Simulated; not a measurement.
Q: SnS2 (CdI2 type, space group No. 164) is relaxed with the unnamed program at the r²SCAN level (PAW). What lattice parameters of the conventional cell result?

A: a = 3.674 Å, c = 6.275 Å.

Q: Give the free coordinates with the occupied sites.

A: In one choice of origin and axes:

```csv
atom,site,symmetry,x,y,z
Sn,1a,-3m.,0.0000,0.0000,0.0000
S,2d,3m.,0.3333,0.6667,0.2330
```

Q: Is it a metal or does it have a gap at this level?

A: A gap of 1.89 eV, indirect.

Measured, for comparison: gap (eV) 2.18 [indirect; temperature not stated; as given in Joseph M. Gonzalez, Ivan I. Oleynik, Physical review. B. (2016), arXiv:1609.04381] against 1.89 (no spin–orbit coupling); a (Å) 3.646 [room temperature; as given in arXiv:1803.05430] against 3.674; c (Å) 5.893 [room temperature; as given in arXiv:1803.05430] against 6.275. The calculation is for a static lattice.

Space group P-3m1 (CdI2 type). The cell was relaxed with r²SCAN under the symmetry of its start. A crystal of weakly bound layers computed without a dispersion correction: the cell and the soft elastic constants depend strongly on that. Spin–orbit coupling is left out wherever it is not named.

Potentials: the earlier of the program's two PAW sets. The files were generated under PBE; for other functionals the program regenerates the frozen cores, and for LDA and PBEsol the local potential too.
